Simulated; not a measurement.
# SiH4+ (doublet): one geometry, many settings at scale of all distances = 1.100

Aim: run SiH4+ (doublet) at one geometry under a spread of methods and options, and see what each costs and gives.

Method: the settings change from run to run; program: unnamed code, Gaussian basis.

18 further runs of the same task are left out: 15 that didn't finish, 3 set aside as unsound or not needed.

## Step 1: The system

The geometry derives from a PBE0/def2-TZVP stationary point (not a proven minimum). All distances are scaled together.

5 atoms, charge 1, spin multiplicity 2.

Atoms are counted from 1 here; the program's logs count them from 0.

Bond lengths: Si1–H2 1.692 Å, Si1–H3 1.692 Å, Si1–H4 1.692 Å, Si1–H5 1.692 Å. Angles: H2–Si1–H3 90.0°, H2–Si1–H4 90.0°, H2–Si1–H5 180.0°, H3–Si1–H4 180.0°, H3–Si1–H5 90.0°, H4–Si1–H5 90.0°.

## Step 2: BCCD on UHF/6-31G*

in.yaml

```yaml
crystal:
  periodic: [false, false, false]
  atoms:
    - {symbol: Si, position_ang: [0.000000, 0.000000, 0.000000]}
    - {symbol: H, position_ang: [-0.012283, 1.199945, 1.192157]}
    - {symbol: H, position_ang: [-0.018527, -1.192212, 1.199810]}
    - {symbol: H, position_ang: [0.018527, 1.192212, -1.199810]}
    - {symbol: H, position_ang: [0.012283, -1.199945, -1.192157]}
basis:
  gaussian: {orbitals: "6-31G*"}
total_charge: 1
magnetization: {spin_polarized: true, initial_magnetization: 1}
correlation: {method: bccd, electrons: valence}
output: {forces: true}
```

Run with:

```sh
dft run in.yaml --threads 1 --pin off --events-out ev --progress --plain --max-ram 2393MiB
```

The program printed:

```text
Functional definition: HF
  name "HF"
  cite "Fock, Z. Phys. 61, 126 (1930) doi:10.1007/BF01340294"
  parent pbe
  exchange = exact_x
  correlation = 0
293 factors; integrals over basis functions are off by at most 9.6e-4 eV
mean field evaluation 1: about -7910.9555 eV, gradient 5.9e0 eV
mean field evaluation 2: about -7910.9740 eV, gradient 5.9e0 eV
mean field evaluation 4: about -7911.5249 eV, gradient 1.2e0 eV
mean field evaluation 8: about -7911.5637 eV, gradient 6.9e-5 eV
mean field evaluation 16: about -7911.5589 eV, gradient 4.2e-1 eV
mean field evaluation 32: about -7908.3163 eV, gradient 1.8e-4 eV
mean field evaluation 64: about -7908.1739 eV, gradient 9.2e-2 eV
mean field -7911.56372283 eV, -290.7446041635 hartree, gradient 1.9e-6 eV, S^2 0.836441; 3 other end points of the search recorded, 0 dependent functions left out
determinant -7911.56372283 eV, -290.7446041635 hartree, with singles and doubles -7914.47888461 eV, -290.8517343831 hartree
determinant -7908.31634622 eV, -290.6252652742 hartree, with singles and doubles -7910.54267063 eV, -290.7070811874 hartree
determinant -7908.19113663 eV, -290.6206639067 hartree, with singles and doubles -7912.49526903 eV, -290.7788378548 hartree
5 core orbitals not correlated: weight in the atoms' cores, before any rotation towards them, 1.000 or more for the frozen orbitals, at most 0.000 for the correlated occupied ones
reference -7911.56372283 eV, -290.7446041635 hartree; 4, 3 occupied and 18, 19 virtual orbitals, 293 factors
second order -2.03292671 eV of doubles, -0.00000000 eV of singles
cycle   1  -2.91459784 eV  change    5.6e-4 eV  update   4.8e-3
cycle   2  -2.90992400 eV  change    4.7e-3 eV  update   2.1e-3
cycle   3  -2.90969022 eV  change    2.3e-4 eV  update   8.0e-4
cycle   4  -2.91057408 eV  change   -8.8e-4 eV  update   2.2e-4
cycle   5  -2.91076342 eV  change   -1.9e-4 eV  update   6.1e-5
cycle   6  -2.91079202 eV  change   -2.9e-5 eV  update   1.8e-5
cycle   7  -2.91079277 eV  change   -7.5e-7 eV  update   6.1e-6
cycle   8  -2.91078928 eV  change    3.5e-6 eV  update   1.9e-6
cycle   9  -2.91078742 eV  change    1.9e-6 eV  update   5.7e-7
the calculation of the forces begins
Total energy: -7914.47451025 eV, -290.8515736281 hartree
Atom 0 at     0.000000     0.000000     0.000000 Å, force    -0.000000    -0.000000     0.000000 eV/Å
Atom 1 at    -0.012283     1.199945     1.192157 Å, force     0.011579    -1.131149    -1.123808 eV/Å
Atom 2 at    -0.018527    -1.192212     1.199810 Å, force     0.017465     1.123859    -1.131022 eV/Å
Atom 3 at     0.018527     1.192212    -1.199810 Å, force    -0.017465    -1.123859     1.131022 eV/Å
Atom 4 at     0.012283    -1.199945    -1.192157 Å, force    -0.011579     1.131149     1.123808 eV/Å
Dipole moment:     0.000000     0.000000    -0.000000 e Å
```

It took 0.6 s on 1 thread of AMD EPYC 9R45, shared host.

From the report: ⟨S²⟩ of the determinant 0.836 (pure doublet: 0.75); correlation -2.9108 eV; largest double amplitude 0.08.

## Step 3: MRCISD+Q(relaxed)(1,8)/6-31G

in.yaml, as its differences from that of step 2:

```diff
@@ -9,6 +9,5 @@
 basis:
-  gaussian: {orbitals: "6-31G*"}
+  gaussian: {orbitals: 6-31G}
 total_charge: 1
-magnetization: {spin_polarized: true, initial_magnetization: 1}
-correlation: {method: bccd, electrons: valence}
-output: {forces: true}
+magnetization: {spin_polarized: false, initial_magnetization: 1}
+correlation: {method: fic_mrcisd_q_relaxed, electrons: outside_noble_gas, active_space: {window: {electrons: 1, orbitals: 8}, states: [{multiplicity: 2, weights: [1, 1, 1]}]}}
```

Same command.

The program printed:

```text
Functional definition: HF
  name "HF"
  cite "Fock, Z. Phys. 61, 126 (1930) doi:10.1007/BF01340294"
  parent pbe
  exchange = exact_x
  correlation = 0
455 factors; integrals over basis functions are off by at most 1.5e-7 eV
mean field evaluation 1: about -7909.9911 eV, gradient 5.9e0 eV
mean field evaluation 2: about -7909.9914 eV, gradient 5.9e0 eV
mean field evaluation 4: about -7910.1880 eV, gradient 2.2e-1 eV
mean field evaluation 8: about -7910.1883 eV, gradient 1.6e-5 eV
mean field -7910.18827071 eV, -290.6940572305 hartree, gradient 1.4e-6 eV, S^2 0.750000; 0 other end points of the search recorded, 0 dependent functions left out
reference -7910.18827071 eV, -290.6940572305 hartree; 9, 8 occupied and 12, 13 virtual orbitals, 455 factors
state -7910.12944747 eV, -290.6918955164 hartree
state -7907.77776994 eV, -290.6054729609 hartree
state -7904.50637872 eV, -290.4852515511 hartree
contracted CI cycle   1: correlation 0.00000000 eV, 0.0000000000 hartree, residual 9.69e0 eV
contracted CI cycle   2: correlation -2.50962008 eV, -0.0922268369 hartree, residual 2.50e0 eV
contracted CI cycle   3: correlation -2.67073823 eV, -0.0981478197 hartree, residual 6.36e-1 eV
contracted CI cycle   4: correlation -2.68174883 eV, -0.0985524516 hartree, residual 2.20e-1 eV
contracted CI cycle   5: correlation -2.68282536 eV, -0.0985920135 hartree, residual 6.25e-2 eV
contracted CI cycle   6: correlation -2.68293550 eV, -0.0985960611 hartree, residual 2.44e-2 eV
contracted CI cycle   7: correlation -2.68294895 eV, -0.0985965554 hartree, residual 8.17e-3 eV
contracted CI cycle   8: correlation -2.68295052 eV, -0.0985966131 hartree, residual 2.21e-3 eV
contracted CI cycle   9: correlation -2.68295063 eV, -0.0985966173 hartree, residual 4.93e-4 eV
state -7910.12944747 eV, -290.6918955164 hartree; corrected -7913.08116347 eV, -290.8003690785 hartree
contracted CI cycle   1: correlation 0.00000000 eV, 0.0000000000 hartree, residual 9.42e0 eV
contracted CI cycle   2: correlation -2.78900142 eV, -0.1024939116 hartree, residual 3.36e0 eV
contracted CI cycle   3: correlation -3.19921278 eV, -0.1175689012 hartree, residual 1.20e0 eV
contracted CI cycle   4: correlation -3.23865101 eV, -0.1190182292 hartree, residual 5.26e-1 eV
contracted CI cycle   5: correlation -3.24506932 eV, -0.1192540978 hartree, residual 1.56e-1 eV
contracted CI cycle   6: correlation -3.24571777 eV, -0.1192779279 hartree, residual 2.99e-2 eV
contracted CI cycle   7: correlation -3.24573704 eV, -0.1192786360 hartree, residual 6.94e-3 eV
contracted CI cycle   8: correlation -3.24573804 eV, -0.1192786729 hartree, residual 1.51e-3 eV
contracted CI cycle   9: correlation -3.24573810 eV, -0.1192786751 hartree, residual 3.13e-4 eV
state -7907.77776994 eV, -290.6054729609 hartree; corrected -7911.62317705 eV, -290.7467890659 hartree
contracted CI cycle   1: correlation 0.00000000 eV, 0.0000000000 hartree, residual 9.73e0 eV
contracted CI cycle   2: correlation -3.17708250 eV, -0.1167556282 hartree, residual 2.95e0 eV
contracted CI cycle   3: correlation -3.47648923 eV, -0.1277586226 hartree, residual 9.11e-1 eV
contracted CI cycle   4: correlation -3.50109814 eV, -0.1286629835 hartree, residual 3.55e-1 eV
contracted CI cycle   5: correlation -3.50482502 eV, -0.1287999439 hartree, residual 1.40e-1 eV
contracted CI cycle   6: correlation -3.50558385 eV, -0.1288278304 hartree, residual 5.12e-2 eV
contracted CI cycle   7: correlation -3.50566682 eV, -0.1288308793 hartree, residual 1.68e-2 eV
contracted CI cycle   8: correlation -3.50567347 eV, -0.1288311238 hartree, residual 4.13e-3 eV
contracted CI cycle   9: correlation -3.50567385 eV, -0.1288311376 hartree, residual 9.87e-4 eV
contracted CI cycle  10: correlation -3.50567387 eV, -0.1288311384 hartree, residual 2.69e-4 eV
state -7904.50637872 eV, -290.4852515511 hartree; corrected -7908.71019602 eV, -290.6397389874 hartree
WARN: 5 active orbitals are nearly empty or full. The corrections depend on them more than the energy does, and are more stable in an active space without them
Total energy: -7911.13817885 eV, -290.7289657106 hartree
```

Run time: 2.1 s. Hardware: 1 thread of AMD EPYC 9R45, shared host.

From the report: 3 determinants; active occupations (of the averaged states) 0.33, 0.33, 0.33, 0.00, 0.00, 0.00, 0.00, 0.00. The report marks this result as in doubt.

## Step 4: CCSDT on UHF/def2-SVP

in.yaml

```yaml
crystal:
  periodic: [false, false, false]
  atoms:
    - {symbol: Si, position_ang: [0.000000, 0.000000, 0.000000]}
    - {symbol: H, position_ang: [-0.012283, 1.199945, 1.192157]}
    - {symbol: H, position_ang: [-0.018527, -1.192212, 1.199810]}
    - {symbol: H, position_ang: [0.018527, 1.192212, -1.199810]}
    - {symbol: H, position_ang: [0.012283, -1.199945, -1.192157]}
basis:
  gaussian: {orbitals: def2-SVP}
total_charge: 1
magnetization: {spin_polarized: true, initial_magnetization: 1}
correlation: {method: ccsdt, electrons: outside_noble_gas}
scf: {lower_state_search: off}
```

Launched as before.

The program printed:

```text
Functional definition: HF
  name "HF"
  cite "Fock, Z. Phys. 61, 126 (1930) doi:10.1007/BF01340294"
  parent pbe
  exchange = exact_x
  correlation = 0
these checks for a lower state are left out or cut short: stability, starts, cluster_reference, orbital_swaps, neighbouring_geometries, increment
653 factors; integrals over basis functions are off by at most 1.8e-7 eV
mean field evaluation 1: about -7909.1944 eV, gradient 6.2e0 eV
mean field evaluation 2: about -7909.1946 eV, gradient 6.2e0 eV
mean field evaluation 4: about -7909.7755 eV, gradient 1.2e0 eV
mean field evaluation 8: about -7909.8152 eV, gradient 6.0e-4 eV
mean field -7909.81517092 eV, -290.6803460660 hartree, gradient 2.2e-6 eV, S^2 0.833488; 0 other end points of the search recorded, 0 dependent functions left out
5 core orbitals not correlated: weight in the atoms' cores, before any rotation towards them, 1.000 or more for the frozen orbitals, at most 0.000 for the correlated occupied ones
reference -7909.81517092 eV, -290.6803460660 hartree; 4, 3 occupied and 29, 30 virtual orbitals, 653 factors
second order -2.62000533 eV of doubles, -0.00000000 eV of singles
cycle   1  -3.18605899 eV  change   -5.7e-1 eV  update   7.4e-2
cycle   2  -3.61482051 eV  change   -4.3e-1 eV  update   4.0e-2
cycle   3  -3.65356824 eV  change   -3.9e-2 eV  update   1.4e-2
cycle   4  -3.66598794 eV  change   -1.2e-2 eV  update   4.7e-3
cycle   5  -3.66683989 eV  change   -8.5e-4 eV  update   1.4e-3
cycle   6  -3.66656742 eV  change    2.7e-4 eV  update   4.1e-4
cycle   7  -3.66691664 eV  change   -3.5e-4 eV  update   1.5e-4
cycle   8  -3.66697399 eV  change   -5.7e-5 eV  update   3.8e-5
cycle   9  -3.66694077 eV  change    3.3e-5 eV  update   1.3e-5
cycle  10  -3.66694855 eV  change   -7.8e-6 eV  update   5.3e-6
cycle  11  -3.66694849 eV  change    6.3e-8 eV  update   2.1e-6
cycle  12  -3.66694910 eV  change   -6.1e-7 eV  update   7.5e-7
Total energy: -7913.48212002 eV, -290.8151039600 hartree
Checks for a lower state left out: stability, starts, cluster_reference, orbital_swaps, neighbouring_geometries, increment
```

Wall time 1.1 s (1 thread of AMD EPYC 9R45, shared host).

From the report: ⟨S²⟩ of the determinant 0.833 (pure doublet: 0.75); correlation -3.6669 eV; T1 0.026; largest double amplitude 0.08.

## Step 5: CCSD on UHF/cc-pVDZ

in.yaml, as its differences from that of step 4:

```diff
@@ -9,6 +9,5 @@
 basis:
-  gaussian: {orbitals: def2-SVP}
+  gaussian: {orbitals: cc-pVDZ}
 total_charge: 1
 magnetization: {spin_polarized: true, initial_magnetization: 1}
-correlation: {method: ccsdt, electrons: outside_noble_gas}
-scf: {lower_state_search: off}
+correlation: {method: ccsd, electrons: outside_noble_gas}
```

Same command.

The program printed:

```text
Functional definition: HF
  name "HF"
  cite "Fock, Z. Phys. 61, 126 (1930) doi:10.1007/BF01340294"
  parent pbe
  exchange = exact_x
  correlation = 0
361 factors; integrals over basis functions are off by at most 1.1e-3 eV
mean field evaluation 1: about -7911.6855 eV, gradient 6.2e0 eV
mean field evaluation 2: about -7911.6968 eV, gradient 6.2e0 eV
mean field evaluation 4: about -7912.2884 eV, gradient 1.2e0 eV
mean field evaluation 8: about -7912.3277 eV, gradient 1.5e-4 eV
mean field evaluation 16: about -7912.3226 eV, gradient 4.4e-1 eV
mean field evaluation 32: about -7908.9795 eV, gradient 3.2e0 eV
mean field evaluation 64: about -7908.9993 eV, gradient 3.0e-4 eV
mean field -7912.32774873 eV, -290.7726815974 hartree, gradient 5.8e-6 eV, S^2 0.834714; 3 other end points of the search recorded, 0 dependent functions left out
determinant -7912.32774873 eV, -290.7726815974 hartree, with singles and doubles -7915.92417644 eV, -290.9048478782 hartree
determinant -7909.17980581 eV, -290.6569968290 hartree, with singles and doubles -7911.91429925 eV, -290.7574876093 hartree
determinant -7908.99927426 eV, -290.6503624169 hartree, with singles and doubles -7913.90014163 eV, -290.8304659709 hartree
5 core orbitals not correlated: weight in the atoms' cores, before any rotation towards them, 1.000 or more for the frozen orbitals, at most 0.000 for the correlated occupied ones
reference -7912.32774873 eV, -290.7726815974 hartree; 4, 3 occupied and 29, 30 virtual orbitals, 361 factors
second order -2.64706919 eV of doubles, -0.00000000 eV of singles
cycle   1  -3.59647223 eV  change   -4.5e-5 eV  update   1.7e-4
cycle   2  -3.59649384 eV  change   -2.2e-5 eV  update   9.6e-5
cycle   3  -3.59648653 eV  change    7.3e-6 eV  update   2.5e-5
cycle   4  -3.59648091 eV  change    5.6e-6 eV  update   8.7e-6
Total energy: -7915.92422964 eV, -290.9048498329 hartree
```

It took 0.51 s on 1 thread of AMD EPYC 9R45, shared host.

From the report: ⟨S²⟩ of the determinant 0.835 (pure doublet: 0.75); correlation -3.5965 eV; T1 0.026; largest double amplitude 0.07.

## Step 6: BCCD(T) on ROHF/6-31G

in.yaml, as its differences from that of step 5:

```diff
@@ -9,5 +9,6 @@
 basis:
-  gaussian: {orbitals: cc-pVDZ}
+  gaussian: {orbitals: 6-31G}
 total_charge: 1
-magnetization: {spin_polarized: true, initial_magnetization: 1}
-correlation: {method: ccsd, electrons: outside_noble_gas}
+magnetization: {spin_polarized: false, initial_magnetization: 1}
+correlation: {method: bccd_t, electrons: valence}
+accuracy: high
```

Same command.

The program printed:

```text
Functional definition: HF
  name "HF"
  cite "Fock, Z. Phys. 61, 126 (1930) doi:10.1007/BF01340294"
  parent pbe
  exchange = exact_x
  correlation = 0
471 factors; integrals over basis functions are off by at most 3.2e-9 eV
mean field evaluation 1: about -7909.9909 eV, gradient 5.9e0 eV
mean field evaluation 2: about -7909.9913 eV, gradient 5.9e0 eV
mean field evaluation 4: about -7910.1880 eV, gradient 2.2e-1 eV
mean field evaluation 8: about -7910.1883 eV, gradient 1.5e-5 eV
mean field evaluation 16: about -7907.8200 eV, gradient 1.2e0 eV
mean field -7910.18827073 eV, -290.6940572311 hartree, gradient 3.2e-8 eV, S^2 0.750000; 1 other end points of the search recorded, 0 dependent functions left out
mean field evaluation 32: about -7910.0294 eV, gradient 5.9e0 eV
determinant -7910.18827073 eV, -290.6940572311 hartree, with singles and doubles -7912.95828838 eV, -290.7958535020 hartree
determinant -7907.84577842 eV, -290.6079722267 hartree, with singles and doubles -7911.28070221 eV, -290.7342033476 hartree
5 core orbitals not correlated: weight in the atoms' cores, before any rotation towards them, 1.000 or more for the frozen orbitals, at most 0.000 for the correlated occupied ones
reference -7910.18827073 eV, -290.6940572311 hartree; 4, 3 occupied and 12, 13 virtual orbitals, 471 factors
second order -1.70977602 eV of doubles, -0.18363482 eV of singles
cycle   1  -2.77894055 eV  change   -8.9e-3 eV  update   5.9e-3
cycle   2  -2.77506919 eV  change    3.9e-3 eV  update   3.3e-3
cycle   3  -2.77255333 eV  change    2.5e-3 eV  update   1.0e-3
cycle   4  -2.77161867 eV  change    9.3e-4 eV  update   2.7e-4
cycle   5  -2.77138006 eV  change    2.4e-4 eV  update   7.9e-5
cycle   6  -2.77133562 eV  change    4.4e-5 eV  update   2.8e-5
cycle   7  -2.77134709 eV  change   -1.1e-5 eV  update   8.0e-6
cycle   8  -2.77135425 eV  change   -7.2e-6 eV  update   2.2e-6
cycle   9  -2.77135537 eV  change   -1.1e-6 eV  update   6.1e-7
cycle  10  -2.77135540 eV  change   -3.0e-8 eV  update   1.3e-7
cycle  11  -2.77135535 eV  change    5.1e-8 eV  update   3.1e-8
cycle  12  -2.77135535 eV  change    3.2e-9 eV  update   2.0e-8
cycle  13  -2.77135522 eV  change    1.2e-7 eV  update   7.2e-8
cycle  14  -2.77135523 eV  change   -1.0e-8 eV  update   3.7e-8
cycle  15  -2.77135524 eV  change   -2.5e-9 eV  update   1.8e-8
cycle  16  -2.77135524 eV  change   -6.7e-9 eV  update   8.8e-9
cycle  17  -2.77135524 eV  change   1.3e-10 eV  update   3.1e-9
cycle  18  -2.77135524 eV  change    1.1e-9 eV  update   1.0e-9
cycle  19  -2.77135524 eV  change   5.9e-10 eV  update  3.1e-10
perturbative correction -0.04411334 eV, -0.0016211353 hartree
Total energy: -7913.00373931 eV, -290.7975237930 hartree
```

Run time: 0.48 s. Hardware: 1 thread of AMD EPYC 9R45, shared host.

From the report: correlation -2.8155 eV; largest double amplitude 0.09.

## Step 7: CISD/6-31G

in.yaml, as its differences from that of step 6:

```diff
@@ -12,3 +12,3 @@
 magnetization: {spin_polarized: false, initial_magnetization: 1}
-correlation: {method: bccd_t, electrons: valence}
-accuracy: high
+correlation: {active_space: {ras: {orbitals: [8, 1, 12], electrons: 17, max_holes: 2, max_particles: 2}, fixed_orbitals: true}}
+output: {forces: true}
```

Same command.

The program printed:

```text
Functional definition: HF
  name "HF"
  cite "Fock, Z. Phys. 61, 126 (1930) doi:10.1007/BF01340294"
  parent pbe
  exchange = exact_x
  correlation = 0
268 factors; integrals over basis functions are off by at most 2.1e-4 eV
mean field evaluation 1: about -7909.9913 eV, gradient 5.9e0 eV
mean field evaluation 2: about -7909.9913 eV, gradient 5.9e0 eV
mean field evaluation 4: about -7910.1879 eV, gradient 2.2e-1 eV
mean field evaluation 8: about -7910.1882 eV, gradient 1.4e-5 eV
mean field -7910.18817800 eV, -290.6940538234 hartree, gradient 1.1e-6 eV, S^2 0.750000; 0 other end points of the search recorded, 0 dependent functions left out
reference -7910.18817800 eV, -290.6940538234 hartree; 9, 8 occupied and 12, 13 virtual orbitals, 268 factors
state -7912.91195777 eV, -290.7941508838 hartree
the calculation of the forces begins
Total energy: -7912.91195777 eV, -290.7941508838 hartree
Atom 0 at     0.000000     0.000000     0.000000 Å, force     0.000000    -0.000000    -0.000000 eV/Å
Atom 1 at    -0.012283     1.199945     1.192157 Å, force     0.008465    -0.826918    -0.821551 eV/Å
Atom 2 at    -0.018527    -1.192212     1.199810 Å, force     0.012768     0.821589    -0.826825 eV/Å
Atom 3 at     0.018527     1.192212    -1.199810 Å, force    -0.012768    -0.821589     0.826825 eV/Å
Atom 4 at     0.012283    -1.199945    -1.192157 Å, force    -0.008465     0.826918     0.821551 eV/Å
Dipole moment:    -0.000000     0.000000    -0.000000 e Å
```

It took 0.96 s on 1 thread of AMD EPYC 9R45, shared host.

From the report: 4,143 determinants.

## Step 8: The runs in one table

Where basis and cores are those of an earlier FCI/6-31G run (-7913.0291 eV), and the state is the same kind, the miss against it is given. † marks a result that the program doubts.

```tsv
level	correlated	functions	energy (eV)	from FCI (meV)	time
BCCD on UHF/6-31G*	valence	27	-7914.4745		0.6 s
MRCISD+Q(relaxed)(1,8)/6-31G (mean of several states) †	outside noble gas	21	-7911.1382		2.1 s
CCSDT on UHF/def2-SVP	outside noble gas	38	-7913.4821		1.1 s
CCSD on UHF/cc-pVDZ	outside noble gas	38	-7915.9242		0.51 s
BCCD(T) on ROHF/6-31G	valence	21	-7913.0037	25.3	0.48 s
CISD/6-31G	all	21	-7912.9120		0.96 s
```

## Step 9: Outcome

| quantity | value |
| --- | --- |
| runs | 6 |
| quickest | BCCD(T) on ROHF/6-31G, 0.48 s |
| slowest | MRCISD+Q(relaxed)(1,8)/6-31G (mean of several states) †, 2.1 s |

**Reading.** Total energies in different bases, with other cores or another treatment of relativity can't be set against each other. MRCISD+Q(relaxed)(1,8)/6-31G (mean of several states) † took 4 times as long as BCCD(T) on ROHF/6-31G; the jobs differ in more than the method.
